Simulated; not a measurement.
In PBE (plane waves, PAW), Ge in the diamond structure (Fd-3m) relaxes to a = 5.762 Å. Ge has 4 nearest neighbours from 2.49 Å (tetrahedral).

Electronic character: no gap, with almost no states at the Fermi level (zero-gap or semimetallic).

Measured, for comparison: gap (eV) 0.79 [static lattice; as given in Anna Miglio, Véronique Brousseau-Couture, Emile Godbout et al., npj Computational Materials (2020), arXiv:2011.12765] against 0.00 (no spin–orbit coupling); a (Å) 5.644 [static lattice; 0 K; as given in Daniel Mejia-Rodriguez, S. B. Trickey, Physical review. B. (2018), arXiv:1807.09216] against 5.762. The calculation is for a static lattice.

Symmetry was held in the PBE relaxation. Scalar-relativistic: spin–orbit coupling is off unless named, which matters more the heavier the elements.

Potentials: the earlier of the program's two PAW sets.
